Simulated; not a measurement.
**H2F (doublet): one geometry, many settings at distance H1–H2 along a hydrogen transfer = 0.745 Å**

What do other methods and options give for H2F (doublet) at this geometry, and how long do they take?

Method: the settings change from run to run; program: unnamed code, Gaussian basis.

3 further runs of the same task are left out: 3 that didn't finish.

## (1) The geometry

The geometry derives from fragments relaxed apart (PBE0/def2-TZVP) and kept rigid, so it is no stationary point. A hydrogen atom is moved between rigid fragments.

3 atoms, charge 0, spin multiplicity 2.

Atoms are counted from 1 here; the program's logs count them from 0.

Bond lengths: H1–H2 0.745 Å, H2–F3 1.156 Å. Angles: H1–H2–F3 180.0°.

## (2) CCSD(T) on ROHF/6-31G

Contents of in.yaml:

```yaml
crystal:
  periodic: [false, false, false]
  atoms:
    - {symbol: H, position_ang: [0.000000, 0.000000, -0.882000]}
    - {symbol: H, position_ang: [0.000000, 0.000000, -0.137000]}
    - {symbol: F, position_ang: [0.000000, 0.000000, 1.019000]}
basis:
  gaussian: {orbitals: 6-31G}
magnetization: {spin_polarized: false, initial_magnetization: 1}
correlation: {method: ccsd_t, electrons: outside_noble_gas}
scf: {lower_state_search: full}
output: {forces: true}
```

The run is started by

```bash
> dft run in.yaml --threads 1 --pin off --events-out ev --progress --plain --max-ram 2393MiB
```

What it wrote (excerpt; [...] marks lines left out):

```text
Functional definition: HF
  name "HF"
  cite "Fock, Z. Phys. 61, 126 (1930) doi:10.1007/BF01340294"
  parent pbe
[...]
139 factors; integrals over basis functions are off by at most 1.1e-3 eV
[...]
mean field -2732.80329526 eV, -100.4286687401 hartree, gradient 1.7e-6 eV, S^2 0.750000; 8 other end points of the search recorded, 0 dependent functions left out
[...]
determinant -2732.80329526 eV, -100.4286687401 hartree, with singles and doubles -2736.63130110 eV, -100.5693453602 hartree
determinant -2731.48176784 eV, -100.3801035033 hartree, with singles and doubles -2734.42226283 eV, -100.4881647012 hartree
1 core orbitals not correlated: weight in the atoms' cores, before any rotation towards them, 1.000 or more for the frozen orbitals, at most 0.000 for the correlated occupied ones
reference -2732.80329526 eV, -100.4286687401 hartree; 5, 4 occupied and 7, 8 virtual orbitals, 139 factors
second order -3.28804597 eV of doubles, -0.15268701 eV of singles
cycle   1  -3.82792506 eV  change    8.1e-5 eV  update   2.4e-4
[...]
cycle   7  -3.82805748 eV  change    1.9e-6 eV  update   5.6e-7
perturbative correction -0.03191709 eV, -0.0011729313 hartree
[...]
Total energy: -2736.66326983 eV, -100.5705201891 hartree
Atom 0 at     0.000000     0.000000    -0.882000 Å, force     0.000000    -0.000000    -3.567371 eV/Å
Atom 1 at     0.000000     0.000000    -0.137000 Å, force    -0.000000    -0.000000     1.981608 eV/Å
Atom 2 at     0.000000     0.000000     1.019000 Å, force    -0.000000    -0.000000     1.585764 eV/Å
Dipole moment:    -0.000000     0.000000    -0.306578 e Å
```

Wall time 0.24 s (1 thread of Intel Xeon 6975P-C, shared host).

From the report: correlation -3.8600 eV; T1 0.039; largest double amplitude 0.07.

## (3) CCSDT/6-31G

Contents of in.yaml:

```yaml
crystal:
  periodic: [false, false, false]
  atoms:
    - {symbol: H, position_ang: [0.000000, 0.000000, -0.882000]}
    - {symbol: H, position_ang: [0.000000, 0.000000, -0.137000]}
    - {symbol: F, position_ang: [0.000000, 0.000000, 1.019000]}
basis:
  gaussian: {orbitals: 6-31G, fitting: {mean_field: def2-universal-jkfit}}
magnetization: {spin_polarized: false, initial_magnetization: 1}
hamiltonian: {xc: {name: r2SCAN}}
correlation: {method: ccsdt, electrons: all, diis_vectors: 12}
```

Launched as before.

What it wrote (excerpt; [...] marks lines left out):

```text
Functional definition: r2SCAN
  name "r2SCAN"
  cite "Furness, Kaplan, Ning, Perdew & Sun, J. Phys. Chem. Lett. 11, 8208 (2020) doi:10.1021/acs.jpclett.0c02405"
  cite "Furness, Kaplan, Ning, Perdew & Sun, J. Phys. Chem. Lett. 11, 9248 (2020) doi:10.1021/acs.jpclett.0c03077"
  parent r2scan
[...]
113 factors; integrals over basis functions are off by at most 4.3e-2 eV
[...]
mean field -2743.90241717 eV, -100.8365539473 hartree, gradient 1.4e-6 eV, S^2 0.750000; 0 other end points of the search recorded, 0 dependent functions left out
[...]
reference -2732.58505525 eV, -100.4206485677 hartree; 6, 5 occupied and 7, 8 virtual orbitals, 113 factors
second order -3.70190824 eV of doubles, -0.28611776 eV of singles
cycle   1  -3.92522571 eV  change    7.0e-2 eV  update   3.9e-2
[...]
cycle  12  -4.10401440 eV  change    5.8e-8 eV  update   6.6e-7
Total energy: -2736.68906964 eV, -100.5714683150 hartree
```

It took 0.84 s on 1 thread of Intel Xeon 6975P-C, shared host.

From the report: correlation -4.1040 eV; T1 0.017; largest double amplitude 0.07. The orbitals are Kohn-Sham ones, so correlation energy and T1 don't compare with those on Hartree-Fock orbitals.

## (4) HF/def2-SVP

Contents of in.yaml:

```yaml
crystal:
  periodic: [false, false, false]
  atoms:
    - {symbol: H, position_ang: [0.000000, 0.000000, -0.882000]}
    - {symbol: H, position_ang: [0.000000, 0.000000, -0.137000]}
    - {symbol: F, position_ang: [0.000000, 0.000000, 1.019000]}
basis:
  gaussian: {orbitals: def2-SVP}
magnetization: {spin_polarized: true, initial_magnetization: 1}
hamiltonian: {xc: hf}
scf: {lower_state_search: off}
output: {orbitals: {seedname: orbitals}}
```

The command is unchanged.

What it wrote:

```text
Functional definition: HF
  name "HF"
  cite "Fock, Z. Phys. 61, 126 (1930) doi:10.1007/BF01340294"
  parent pbe
  exchange = exact_x
  correlation = 0
these checks for a lower state are left out or cut short: stability, starts, cluster_reference, orbital_swaps, neighbouring_geometries, increment
230 factors; integrals over basis functions are off by at most 1.1e-3 eV
mean field evaluation 1: about -2729.7785 eV, gradient 1.5e1 eV
mean field evaluation 2: about -2729.7788 eV, gradient 1.5e1 eV
mean field evaluation 4: about -2731.1092 eV, gradient 2.6e0 eV
mean field evaluation 8: about -2731.2422 eV, gradient 3.1e-1 eV
mean field -2731.24503349 eV, -100.3714036763 hartree, gradient 2.2e-6 eV, S^2 0.780815; 0 other end points of the search recorded, 0 dependent functions left out
reference -2731.24503349 eV, -100.3714036763 hartree; 6, 5 occupied and 18, 19 virtual orbitals, 230 factors
Total energy: -2731.24503349 eV, -100.3714036763 hartree
Checks for a lower state left out: stability, starts, cluster_reference, orbital_swaps, neighbouring_geometries, increment
```

Wall time 0.06 s (1 thread of Intel Xeon 6975P-C, shared host).

From the report: ⟨S²⟩ of the determinant 0.781 (pure doublet: 0.75).

## (5) CASSCF(7,6)/6-31G

Contents of in.yaml:

```yaml
crystal:
  periodic: [false, false, false]
  atoms:
    - {symbol: H, position_ang: [0.000000, 0.000000, -0.882000]}
    - {symbol: H, position_ang: [0.000000, 0.000000, -0.137000]}
    - {symbol: F, position_ang: [0.000000, 0.000000, 1.019000]}
basis:
  gaussian: {orbitals: 6-31G}
magnetization: {spin_polarized: false, initial_magnetization: 1}
correlation: {active_space: {window: {electrons: 7, orbitals: 6}, states: [{multiplicity: 2, weights: [1, 1]}], root: 0}}
```

The command is unchanged.

What it wrote (excerpt; [...] marks lines left out):

```text
Functional definition: HF
  name "HF"
  cite "Fock, Z. Phys. 61, 126 (1930) doi:10.1007/BF01340294"
  parent pbe
[...]
209 factors; integrals over basis functions are off by at most 3.7e-8 eV
[...]
mean field -2732.80337033 eV, -100.4286714988 hartree, gradient 1.7e-6 eV, S^2 0.750000; 5 other end points of the search recorded, 0 dependent functions left out
reference -2732.80337033 eV, -100.4286714988 hartree; 6, 5 occupied and 7, 8 virtual orbitals, 209 factors
state -2734.15778005 eV, -100.4784451380 hartree
state -2732.34468218 eV, -100.4118150204 hartree
[...]
Total energy: -2734.15778005 eV, -100.4784451380 hartree
```

It took 0.93 s on 1 thread of Intel Xeon 6975P-C, shared host.

From the report: 300 determinants; active occupations (of the averaged states) 1.99, 1.98, 1.50, 1.49, 0.02, 0.01.

## (6) All runs side by side

Where basis and cores are those of an earlier FCI/6-31G run (-2736.6743 eV), and the state is the same kind, the miss against it is given.

| level | correlated | functions | energy (eV) | from FCI (meV) | time |
| --- | --- | --- | --- | --- | --- |
| CCSD(T) on ROHF/6-31G | outside noble gas | 13 | -2736.6633 | 11.0 | 0.24 s |
| CCSDT/6-31G (on r2SCAN orbitals) | all | 13 | -2736.6891 |  | 0.84 s |
| HF/def2-SVP |  | 24 | -2731.2450 |  | 0.06 s |
| CASSCF(7,6)/6-31G (lowest root of an average) |  | 13 | -2734.1578 |  | 0.93 s |

## (7) What came out

| quantity | value |
| --- | --- |
| runs | 4 |
| quickest | HF/def2-SVP, 0.06 s |
| slowest | CASSCF(7,6)/6-31G (lowest root of an average), 0.93 s |

In words: Total energies in different bases, with other cores or another treatment of relativity can't be set against each other. CASSCF(7,6)/6-31G (lowest root of an average) took 16 times as long as HF/def2-SVP; the jobs differ in more than the method.
